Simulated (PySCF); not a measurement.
# C₂H₄O₃S: NMR shifts

Wanted: the NMR shifts of C₂H₄O₃S (`C=CS(=O)(=O)O`), by calculation.

Computed with PySCF 2.14.0, with density-fitted response routines of our own, on a single molecule in the gas phase. Atoms are numbered from 0 throughout.

**1. The molecule as given**

10 atoms, charge 0, multiplicity 1; geometry from: GFN2-xTB.

Bonds of the start (Å): C0–C1 1.31, C1–S2 1.78, S2–O3 1.43, S2–O4 1.42, S2–O5 1.62, C0–H6 1.08, C0–H7 1.08, C1–H8 1.07, O5–H9 0.96.

**2. Nuclear shieldings: PBE0/pcSseg-1**

The job: settings as JSON, then the geometry in Å.

```
{"job": {"kind": "nmr", "xc": "PBE0", "basis": "pcSseg-1"}, "charge": 0, "multiplicity": 1}
C      1.571722     0.395372    -0.337754
C      0.709668     0.024696     0.578449
S     -0.855542    -0.640685     0.054118
O     -0.887832    -0.793791    -1.369326
O     -1.219555    -1.735076     0.888508
O     -1.814720     0.615456     0.407817
H      1.317998     0.268158    -1.377608
H      2.536326     0.818385    -0.106664
H      0.826626     0.078440     1.643851
H     -2.175810     0.973700    -0.403918
```

With the program's defaults for keys left out, this is: GIAO PBE0/pcSseg-1 NMR shielding, non-relativistic, gas phase.

The run is started by

```console
OMP_NUM_THREADS=1 python probes_run.py task.json out
```

One launch serves the whole session: the jobs run in the order shown.

Predict these results of the whole session: 13C shifts against TMS (PBE0/pcSseg-1); 1H shifts against TMS (PBE0/pcSseg-1); 33S shifts against CS2 (PBE0/pcSseg-1); 17O shifts against H2O (PBE0/pcSseg-1, means over atoms taken as alike).

**Answer**, as computed:

| quantity | value |
| --- | --- |
| 13C shifts against TMS (PBE0/pcSseg-1) | 146.1, 133.2 ppm |
| 1H shifts against TMS (PBE0/pcSseg-1) | 6.68, 6.66, 6.37, 4.57 ppm |
| 33S shifts against CS2 (PBE0/pcSseg-1) | 307 ppm |
| 17O shifts against H2O (PBE0/pcSseg-1, means over atoms taken as alike) | 222.9, 211.7 ppm |
| measured, and computed on the same scale | H8 δ 6.73, 6.66; H7 δ 6.13, 6.37; H6 δ 6.41, 6.68 ppm |

In words: The most deshielded carbon is C1 (alkene CH), at 146.1 ppm: an sp2 carbon of a C=C bond. At PBE0/pcSseg-1: The largest span, 341 ppm, is at S2, where the paramagnetic term is -854 ppm. 3 measured 1H shifts can be compared: mean absolute error 0.19 ppm, mean signed error +0.14 ppm. Vibration, temperature and solvent are missing from the calculation, and it holds one conformer, so part of the miss against the measured shifts is not the functional's.

**Sources of the measured values.**

From Pretsch, Buehlmann, Badertscher, Structure Determination of Organic Compounds, 4th ed. (2009), for a solution: 1H shift of H8 against TMS 6.73 ppm; 1H shift of H7 against TMS 6.13 ppm; 1H shift of H6 against TMS 6.41 ppm.

Run time: the PBE0/pcSseg-1 NMR shielding run behind this (10 atoms in its input) took 15 s (wall time) on one thread of Intel Xeon at 2.3 GHz, with a peak memory of 0.67 GiB. The host was shared, so the time is rough.
